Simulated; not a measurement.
BeO, first-principles data

BeO:
```
CELL_PARAMETERS angstrom
      2.71164     0.00000     0.00000
     -1.35582     2.34835     0.00000
      0.00000     0.00000     4.40419
ATOMIC_POSITIONS crystal
  Be 0.33333 0.66667 0.99986
  Be 0.66667 0.33333 0.49986
  O  0.33333 0.66667 0.37764
  O  0.66667 0.33333 0.87764
```

Space group P6_3mc (No. 186), wurtzite; conventional cell a = b = 2.712 Å, c = 4.404 Å, α = β = 90.00°, γ = 120.00°.

Method: the unnamed program at the PBE level (PAW). Structure relaxed to zero pressure with the same functional. Other levels are named where they apply.

**Cell and energy**

| Quantity | Value |
|---|---|
| Volume per atom | 7.01 Å³ |
| Density | 2.96 g/cm³ |
| Formation energy from the elements (no fitted shifts) | -2.72 eV/atom |

**Electronic structure**

| Property | Result |
|---|---|
| Band gap | 7.46 eV (direct) |
| Valence-band maximum | at Γ |
| Conduction-band minimum | at Γ |
| Electron effective mass | 0.53, 0.60, 0.60 mₑ (principal values) |
| Hole effective mass | 0.38, 3.4, 3.4 mₑ (principal values) |

**Mechanics**

| Property | Value |
|---|---|
| Bulk modulus (Birch–Murnaghan fit) | 209 GPa |
| Pressure derivative B′ | 3.7 |

Measured values beside these (the calculation is for a static lattice, so differences also hold thermal and zero-point effects unless the basis says static lattice):

| quantity | measured | PBE | basis and source |
|---|---|---|---|
| gap (eV) | 11.29 | 7.46 | Γ/Γ; static lattice; as given in Anna Miglio, Véronique Brousseau-Couture, Emile Godbout et al., npj Computational Materials (2020), arXiv:2011.12765 |

The PBE relaxation kept the symmetry of its start. The references are the lowest solids computed at this level, not always the standard phases (solids in place of the gases).

Potentials: the earlier of the program's two PAW sets.
